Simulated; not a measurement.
**AlH3 (triplet): PBE, BLYP, r2SCAN, B97M-V, PBE0, B3LYP over vertical spin and charge gaps, def2-QZVPP**

How well do these functionals follow the top wave-function level for AlH3 (triplet) over vertical spin and charge gaps?

Computed with an electronic-structure code, Gaussian basis. Level: def2-QZVPP, all electrons in the functionals.

Plan: PBE, BLYP, r2SCAN, B97M-V, PBE0, B3LYP, at charge 0, triplet; charge 0, singlet; charge 0, quintet; charge 1, doublet; charge 1, quartet.

2 further runs of the same task are left out: 2 set aside as unsound or not needed.

## Step 1: What is computed

The geometry is a PBE0/def2-TZVP stationary point (not a proven minimum).

4 atoms, charge 0, spin multiplicity 3.

Atoms are counted from 1 here; the program's logs count them from 0.

Bond lengths: Al1–H2 1.590 Å, Al1–H3 1.843 Å, Al1–H4 1.843 Å, H3–H4 0.841 Å. Angles: H2–Al1–H3 101.8°, H2–Al1–H4 101.8°, H3–Al1–H4 26.4°, Al1–H3–H4 76.8°, Al1–H4–H3 76.8°.

Geometry (Å):

```xyz
4
AlH3
Al    0.0000    0.0744   -0.0956
H     0.0000   -1.3724   -0.7540
H     0.4207   -0.3098    1.6570
H    -0.4207   -0.3098    1.6570
```

No dispersion term is added; B97M-V holds VV10 nonlocal correlation. B3LYP takes the VWN-RPA correlation.

The geometry shown and the zero of energy belong to the point charge 0, triplet. The yardstick, UCCSD(T), and other wave-function levels (R restricted, U unrestricted, valence and pair active spaces) come from earlier runs.

## Step 2: PBE, charge 0, triplet

Contents of in.yaml:

```yaml
crystal:
  periodic: [false, false, false]
  atoms:
    - {symbol: Al, position_ang: [0.000000, 0.074413, -0.095633]}
    - {symbol: H, position_ang: [0.000000, -1.372409, -0.753982]}
    - {symbol: H, position_ang: [0.420650, -0.309773, 1.656991]}
    - {symbol: H, position_ang: [-0.420650, -0.309773, 1.656991]}
basis:
  gaussian: {orbitals: "def2-QZVPP.json"}
magnetization: {spin_polarized: true, initial_magnetization: 2}
hamiltonian: {xc: {name: PBE}}
output: {orbitals: {seedname: orbitals}}
```

Run with:

```
$ dft run in.yaml --threads 2 --pin off --events-out ev --progress --plain --max-ram 16896MiB --backend cuda --devices 0, --max-vram 18GiB
```

The program printed:

```text
Functional definition: PBE
  name "PBE"
  cite "Perdew, Burke & Ernzerhof, Phys. Rev. Lett. 77, 3865 (1996) doi:10.1103/PhysRevLett.77.3865"
  parent pbe
  parameter kappa = 0.804
  parameter beta = 0.06672455060314922
  exchange = pbe_x(kappa = kappa, mu = beta*pi^2/3)
  correlation = pbe_c(beta = beta)
544 factors; their error is unknown
mean field evaluation 1: about -6637.2548 eV, gradient 1.3e1 eV
mean field evaluation 2: about -6637.0635 eV, gradient 1.3e1 eV
mean field evaluation 4: about -6638.6921 eV, gradient 5.2e-1 eV
mean field evaluation 8: about -6638.6900 eV, gradient 1.4e-2 eV
mean field -6638.69002976 eV, -243.9673587280 hartree, gradient 2.1e-5 eV, S^2 2.001806; 0 other end points of the search recorded, 0 dependent functions left out
reference -6638.69008315 eV, -243.9673606901 hartree; 9, 7 occupied and 151, 153 virtual orbitals, 544 factors
Total energy: -6638.69008315 eV, -243.9673606901 hartree
```

Wall time 3.7 s (1 × H100 (card shared with other runs) with 2 threads of AMD EPYC 7R13, shared host); peak host memory 0.79 GiB.

From the report: ⟨S²⟩ of the determinant 2.002 (pure triplet: 2.00).

## Step 3: PBE, charge 0, singlet

in.yaml: that of step 2 with these lines changed.

```diff
@@ -9,3 +9,3 @@
   gaussian: {orbitals: "def2-QZVPP.json"}
-magnetization: {spin_polarized: true, initial_magnetization: 2}
+magnetization: {spin_polarized: true, initial_magnetization: 0}
 hamiltonian: {xc: {name: PBE}}
```

Launched as before.

The program printed, shortened:

```text
Functional definition: PBE
  name "PBE"
  cite "Perdew, Burke & Ernzerhof, Phys. Rev. Lett. 77, 3865 (1996) doi:10.1103/PhysRevLett.77.3865"
  parent pbe
[...]
544 factors; their error is unknown
[...]
mean field -6638.91775272 eV, -243.9757273925 hartree, gradient 1.5e-5 eV, S^2 0.518319; 11 other end points of the search recorded, 0 dependent functions left out
reference -6638.91780267 eV, -243.9757292280 hartree; 8, 8 occupied and 152, 152 virtual orbitals, 544 factors
Total energy: -6638.91780267 eV, -243.9757292280 hartree
```

Wall time 2.4 s (1 × H100 (card shared with other runs) with 2 threads of AMD EPYC 7R13, shared host); peak host memory 0.82 GiB.

From the report: ⟨S²⟩ of the determinant 0.518 (pure singlet: 0.00). The determinant is far from a pure spin state, so its energy mixes those of several spin states (harmless only where they are near-degenerate, as at dissociation).

From charge 0, triplet: -0.228 eV.

## Step 4: PBE, charge 0, quintet

in.yaml: that of step 3 with these lines changed.

```diff
@@ -9,3 +9,3 @@
   gaussian: {orbitals: "def2-QZVPP.json"}
-magnetization: {spin_polarized: true, initial_magnetization: 0}
+magnetization: {spin_polarized: true, initial_magnetization: 4}
 hamiltonian: {xc: {name: PBE}}
```

Same command.

The program printed, shortened:

```text
Functional definition: PBE
  name "PBE"
  cite "Perdew, Burke & Ernzerhof, Phys. Rev. Lett. 77, 3865 (1996) doi:10.1103/PhysRevLett.77.3865"
  parent pbe
[...]
544 factors; their error is unknown
[...]
mean field -6631.63290679 eV, -243.7080142421 hartree, gradient 3.0e-5 eV, S^2 6.000724; 6 other end points of the search recorded, 0 dependent functions left out
reference -6631.63296095 eV, -243.7080162326 hartree; 10, 6 occupied and 150, 154 virtual orbitals, 544 factors
Total energy: -6631.63296095 eV, -243.7080162326 hartree
```

It took 12 s on 1 × H100 (card shared with other runs) with 2 threads of AMD EPYC 7R13, shared host; peak host memory 0.81 GiB.

From the report: ⟨S²⟩ of the determinant 6.001 (pure quintet: 6.00).

From charge 0, triplet: +7.057 eV.

## Step 5: PBE, charge 1, doublet

in.yaml: that of step 4 with these lines changed.

```diff
@@ -9,3 +9,4 @@
   gaussian: {orbitals: "def2-QZVPP.json"}
-magnetization: {spin_polarized: true, initial_magnetization: 4}
+total_charge: 1
+magnetization: {spin_polarized: true, initial_magnetization: 1}
 hamiltonian: {xc: {name: PBE}}
```

Launched as before.

The program printed, shortened:

```text
Functional definition: PBE
  name "PBE"
  cite "Perdew, Burke & Ernzerhof, Phys. Rev. Lett. 77, 3865 (1996) doi:10.1103/PhysRevLett.77.3865"
  parent pbe
[...]
544 factors; their error is unknown
[...]
mean field -6631.59445747 eV, -243.7066012559 hartree, gradient 6.6e-5 eV, S^2 0.752459; 0 other end points of the search recorded, 0 dependent functions left out
reference -6631.59450005 eV, -243.7066028205 hartree; 8, 7 occupied and 152, 153 virtual orbitals, 544 factors
Total energy: -6631.59450005 eV, -243.7066028205 hartree
```

Run time: 1.3 s. Hardware: 1 × H100 (card shared with other runs) with 2 threads of AMD EPYC 7R13, shared host; peak host memory 0.8 GiB.

From the report: ⟨S²⟩ of the determinant 0.752 (pure doublet: 0.75).

From charge 0, triplet: +7.096 eV.

## Step 6: PBE, charge 1, quartet

in.yaml: that of step 5 with these lines changed.

```diff
@@ -10,3 +10,3 @@
 total_charge: 1
-magnetization: {spin_polarized: true, initial_magnetization: 1}
+magnetization: {spin_polarized: true, initial_magnetization: 3}
 hamiltonian: {xc: {name: PBE}}
```

Same command.

The program printed, shortened:

```text
Functional definition: PBE
  name "PBE"
  cite "Perdew, Burke & Ernzerhof, Phys. Rev. Lett. 77, 3865 (1996) doi:10.1103/PhysRevLett.77.3865"
  parent pbe
[...]
544 factors; their error is unknown
[...]
mean field -6626.75489554 eV, -243.5287506352 hartree, gradient 6.2e-6 eV, S^2 3.750816; 0 other end points of the search recorded, 0 dependent functions left out
reference -6626.75494883 eV, -243.5287525938 hartree; 9, 6 occupied and 151, 154 virtual orbitals, 544 factors
Total energy: -6626.75494883 eV, -243.5287525938 hartree
```

Run time: 2.2 s. Hardware: 1 × H100 (card shared with other runs) with 2 threads of AMD EPYC 7R13, shared host; peak host memory 0.8 GiB.

From the report: ⟨S²⟩ of the determinant 3.751 (pure quartet: 3.75).

From charge 0, triplet: +11.935 eV.

## Step 7: BLYP, charge 0, triplet

in.yaml: that of step 6 with these lines changed.

```diff
@@ -9,5 +9,3 @@
   gaussian: {orbitals: "def2-QZVPP.json"}
-total_charge: 1
-magnetization: {spin_polarized: true, initial_magnetization: 3}
-hamiltonian: {xc: {name: PBE}}
-output: {orbitals: {seedname: orbitals}}
+magnetization: {spin_polarized: true, initial_magnetization: 2}
+hamiltonian: {xc: {name: BLYP}}
```

The command is unchanged.

The program printed, shortened:

```text
Functional definition: BLYP
  name "BLYP"
  cite "Becke, Phys. Rev. A 38, 3098 (1988) doi:10.1103/PhysRevA.38.3098"
  cite "Lee, Yang & Parr, Phys. Rev. B 37, 785 (1988) doi:10.1103/PhysRevB.37.785"
[...]
544 factors; their error is unknown
[...]
mean field -6642.47658497 eV, -244.1065120653 hartree, gradient 2.7e-5 eV, S^2 2.001688; 0 other end points of the search recorded, 0 dependent functions left out
reference -6642.47687936 eV, -244.1065228841 hartree; 9, 7 occupied and 151, 153 virtual orbitals, 544 factors
Total energy: -6642.47687936 eV, -244.1065228841 hartree
```

It took 6 s on 1 × H100 (card shared with other runs) with 2 threads of AMD EPYC 7R13, shared host; peak host memory 0.8 GiB.

From the report: ⟨S²⟩ of the determinant 2.002 (pure triplet: 2.00).

## Step 8: BLYP, charge 0, singlet

in.yaml: that of step 7 with these lines changed.

```diff
@@ -9,3 +9,3 @@
   gaussian: {orbitals: "def2-QZVPP.json"}
-magnetization: {spin_polarized: true, initial_magnetization: 2}
+magnetization: {spin_polarized: true, initial_magnetization: 0}
 hamiltonian: {xc: {name: BLYP}}
```

The command is unchanged.

The program printed, shortened:

```text
Functional definition: BLYP
  name "BLYP"
  cite "Becke, Phys. Rev. A 38, 3098 (1988) doi:10.1103/PhysRevA.38.3098"
  cite "Lee, Yang & Parr, Phys. Rev. B 37, 785 (1988) doi:10.1103/PhysRevB.37.785"
[...]
544 factors; their error is unknown
[...]
mean field -6642.85499756 eV, -244.1204184716 hartree, gradient 2.0e-5 eV, S^2 0.385058; 11 other end points of the search recorded, 0 dependent functions left out
reference -6642.85529538 eV, -244.1204294161 hartree; 8, 8 occupied and 152, 152 virtual orbitals, 544 factors
Total energy: -6642.85529538 eV, -244.1204294161 hartree
```

Run time: 3.1 s. Hardware: 1 × H100 (card shared with other runs) with 2 threads of AMD EPYC 7R13, shared host; peak host memory 0.82 GiB.

From the report: ⟨S²⟩ of the determinant 0.385 (pure singlet: 0.00).

From charge 0, triplet: -0.378 eV.

## Step 9: BLYP, charge 0, quintet

in.yaml: that of step 8 with these lines changed.

```diff
@@ -9,3 +9,3 @@
   gaussian: {orbitals: "def2-QZVPP.json"}
-magnetization: {spin_polarized: true, initial_magnetization: 0}
+magnetization: {spin_polarized: true, initial_magnetization: 4}
 hamiltonian: {xc: {name: BLYP}}
```

Launched as before.

The program printed, shortened:

```text
Functional definition: BLYP
  name "BLYP"
  cite "Becke, Phys. Rev. A 38, 3098 (1988) doi:10.1103/PhysRevA.38.3098"
  cite "Lee, Yang & Parr, Phys. Rev. B 37, 785 (1988) doi:10.1103/PhysRevB.37.785"
[...]
544 factors; their error is unknown
[...]
mean field -6635.04583872 eV, -243.8334371773 hartree, gradient 6.5e-5 eV, S^2 6.000836; 6 other end points of the search recorded, 0 dependent functions left out
reference -6635.04612667 eV, -243.8334477592 hartree; 10, 6 occupied and 150, 154 virtual orbitals, 544 factors
Total energy: -6635.04612667 eV, -243.8334477592 hartree
```

Run time: 8.5 s. Hardware: 1 × H100 (card shared with other runs) with 2 threads of AMD EPYC 7R13, shared host; peak host memory 0.82 GiB.

From the report: ⟨S²⟩ of the determinant 6.001 (pure quintet: 6.00).

From charge 0, triplet: +7.431 eV.

## Step 10: BLYP, charge 1, doublet

in.yaml: that of step 9 with these lines changed.

```diff
@@ -9,3 +9,4 @@
   gaussian: {orbitals: "def2-QZVPP.json"}
-magnetization: {spin_polarized: true, initial_magnetization: 4}
+total_charge: 1
+magnetization: {spin_polarized: true, initial_magnetization: 1}
 hamiltonian: {xc: {name: BLYP}}
```

Same command.

The program printed, shortened:

```text
Functional definition: BLYP
  name "BLYP"
  cite "Becke, Phys. Rev. A 38, 3098 (1988) doi:10.1103/PhysRevA.38.3098"
  cite "Lee, Yang & Parr, Phys. Rev. B 37, 785 (1988) doi:10.1103/PhysRevB.37.785"
[...]
544 factors; their error is unknown
[...]
mean field -6635.62570761 eV, -243.8547469661 hartree, gradient 2.9e-5 eV, S^2 0.752819; 0 other end points of the search recorded, 0 dependent functions left out
reference -6635.62598387 eV, -243.8547571186 hartree; 8, 7 occupied and 152, 153 virtual orbitals, 544 factors
Total energy: -6635.62598387 eV, -243.8547571186 hartree
```

It took 1.2 s on 1 × H100 (card shared with other runs) with 2 threads of AMD EPYC 7R13, shared host; peak host memory 0.8 GiB.

From the report: ⟨S²⟩ of the determinant 0.753 (pure doublet: 0.75).

From charge 0, triplet: +6.851 eV.

## Step 11: BLYP, charge 1, quartet

in.yaml: that of step 10 with these lines changed.

```diff
@@ -10,3 +10,3 @@
 total_charge: 1
-magnetization: {spin_polarized: true, initial_magnetization: 1}
+magnetization: {spin_polarized: true, initial_magnetization: 3}
 hamiltonian: {xc: {name: BLYP}}
```

Launched as before.

The program printed, shortened:

```text
Functional definition: BLYP
  name "BLYP"
  cite "Becke, Phys. Rev. A 38, 3098 (1988) doi:10.1103/PhysRevA.38.3098"
  cite "Lee, Yang & Parr, Phys. Rev. B 37, 785 (1988) doi:10.1103/PhysRevB.37.785"
[...]
544 factors; their error is unknown
[...]
mean field -6630.48333014 eV, -243.6657680797 hartree, gradient 4.9e-5 eV, S^2 3.750964; 0 other end points of the search recorded, 0 dependent functions left out
reference -6630.48362664 eV, -243.6657789760 hartree; 9, 6 occupied and 151, 154 virtual orbitals, 544 factors
Total energy: -6630.48362664 eV, -243.6657789760 hartree
```

It took 1.9 s on 1 × H100 (card shared with other runs) with 2 threads of AMD EPYC 7R13, shared host; peak host memory 0.8 GiB.

From the report: ⟨S²⟩ of the determinant 3.751 (pure quartet: 3.75).

From charge 0, triplet: +11.993 eV.

## Step 12: r2SCAN, charge 0, triplet

in.yaml: that of step 11 with these lines changed.

```diff
@@ -9,4 +9,3 @@
   gaussian: {orbitals: "def2-QZVPP.json"}
-total_charge: 1
-magnetization: {spin_polarized: true, initial_magnetization: 3}
-hamiltonian: {xc: {name: BLYP}}
+magnetization: {spin_polarized: true, initial_magnetization: 2}
+hamiltonian: {xc: {name: r2SCAN}}
```

Same command.

The program printed, shortened:

```text
Functional definition: r2SCAN
  name "r2SCAN"
  cite "Furness, Kaplan, Ning, Perdew & Sun, J. Phys. Chem. Lett. 11, 8208 (2020) doi:10.1021/acs.jpclett.0c02405"
  cite "Furness, Kaplan, Ning, Perdew & Sun, J. Phys. Chem. Lett. 11, 9248 (2020) doi:10.1021/acs.jpclett.0c03077"
  parent r2scan
[...]
544 factors; their error is unknown
[...]
mean field -6641.89338569 eV, -244.0850798871 hartree, gradient 4.8e-5 eV, S^2 2.004003; 0 other end points of the search recorded, 0 dependent functions left out
reference -6641.89341013 eV, -244.0850807853 hartree; 9, 7 occupied and 151, 153 virtual orbitals, 544 factors
Total energy: -6641.89341013 eV, -244.0850807853 hartree
```

Wall time 6 s (1 × H100 (card shared with other runs) with 2 threads of AMD EPYC 7R13, shared host); peak host memory 0.82 GiB.

From the report: ⟨S²⟩ of the determinant 2.004 (pure triplet: 2.00).

(Continued in part 2 of 3.)
